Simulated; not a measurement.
SnS2 (CdI2 type): measured values beside static-lattice DFT from the program (plane waves, PAW), each functional on its own relaxed cell.

Basis and source of the measured values:
- a, c: room temperature; as given in arXiv:1803.05430
- gap: indirect; temperature not stated; as given in Joseph M. Gonzalez, Ivan I. Oleynik, Physical review. B. (2016), arXiv:1609.04381
- ΔH_f: room temperature; 298 K; as given in Yubo Zhang, Daniil A. Kitchaev, Julia Yang et al., npj Computational Materials (2018), doi:10.1038/s41524-018-0065-z

| quantity | measured | r²SCAN |
|---|---|---|
| a (Å) | … | 3.674 |
| c (Å) | … | 6.275 |
| gap (eV) | … | 1.89 |
| ΔH_f (eV/atom) | … | -0.49 |

### Question
Fill in the missing entries.

### Answer

- a (Å), measured: 3.646
- c (Å), measured: 5.893
- gap (eV), measured: 2.18
- ΔH_f (eV/atom), measured: -0.53

Where the basis is not the static lattice, differences also hold thermal and zero-point effects, which the calculations leave out.

Weakly bound layers, chains or molecules computed without a dispersion correction, so cells and soft constants are ill determined: SnS2, CdI2 type. The cell was relaxed under the symmetry of its start. Scalar-relativistic: spin–orbit coupling is off unless named, which matters more the heavier the elements.

Potentials: the earlier of the program's two PAW sets. The files were generated under PBE; for other functionals the program regenerates the frozen cores, and for LDA and PBEsol the local potential too.

The program is a plane-wave DFT code.

Formation energies count from the lowest solids of the elements computed at the same level, not from gases.
